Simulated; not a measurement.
## Computed properties of V

V:
```xyz
1
Lattice="-1.4983 1.4983 1.4983 1.4983 -1.4983 1.4983 1.4983 1.4983 -1.4983" Properties=species:S:1:pos:R:3 pbc="T T T"
V      0.0000     0.0000     0.0000
```

Space group Im-3m (No. 229), bcc (W type); conventional cell a = b = c = 2.9966 Å, α = β = γ = 90.00°.

Method: the unnamed program at the PBE level (PAW). The cell and atoms are relaxed at this level. Other levels are named where they apply.

**Cell and energy**

- Volume per atom = 13.45 Å³
- Density = 6.29 g/cm³

**Electronic structure**

- Electronic character = metallic (no gap)
- Density of states at the Fermi level = 1.8 states/eV per atom (mean over ±0.08 eV)

**Magnetism**

- Magnetic order: non-magnetic (starting moments vanished)

**Mechanics**

Bulk modulus (Birch–Murnaghan fit): 182 GPa
Pressure derivative B′: 3.8
Elastic constants (relaxed ions, GPa): C11 = 267, C12 = 140, C44 = 23.1
Mechanical stability: stable (all eigenvalues of C positive)
Hill bulk and shear moduli: 183 and 35.1 GPa
Young's modulus: 99.0 GPa
Poisson's ratio: 0.41
Debye temperature from the elastic constants: 335 K

Measured values beside these (the calculation is for a static lattice, so differences also hold thermal and zero-point effects unless the basis says static lattice):

| quantity | measured | PBE | basis and source |
|---|---|---|---|
| a (Å) | 3.021 | 2.997 | static lattice; 0 K; static lattice: zero-point anharmonic expansion removed; as given in Daniel Mejia-Rodriguez, S. B. Trickey, Physical review. B. (2018), arXiv:1807.09216 |
| B₀ (GPa) | 161 | 182 | static lattice; 0 K; corrected for temperature and zero-point phonon effects; as given in H. Levämäki, M. P. J. Punkkinen, K. Kokko et al., Physical Review B (2014), arXiv:1402.3671 |
| C11 (GPa) | 232 | 267 | 0 K or low temperature; 0 K; extrapolated to 0 K; zero-point effects included; as given in Rui Wang, Xiaoxiao Ma, Linfeng Zhang et al., Physical Review Materials (2022), arXiv:2209.12322 |
| C12 (GPa) | 119 | 140 | 0 K or low temperature; 0 K; extrapolated to 0 K; zero-point effects included; as given in Rui Wang, Xiaoxiao Ma, Linfeng Zhang et al., Physical Review Materials (2022), arXiv:2209.12322 |
| C44 (GPa) | 46.0 | 23.1 | 0 K or low temperature; 0 K; extrapolated to 0 K; zero-point effects included; as given in Rui Wang, Xiaoxiao Ma, Linfeng Zhang et al., Physical Review Materials (2022), arXiv:2209.12322 |

Symmetry was held in the PBE relaxation. The workflow began spin-polarised and lost its moments. As this level gives no gap, shear constants depend on the k-mesh and smearing (Fermi–Dirac, 0.1 eV here). On the denser mesh and wider smearing of the elastic run this cell carries a stress of 0.4 GPa.

Potentials: the earlier of the program's two PAW sets.
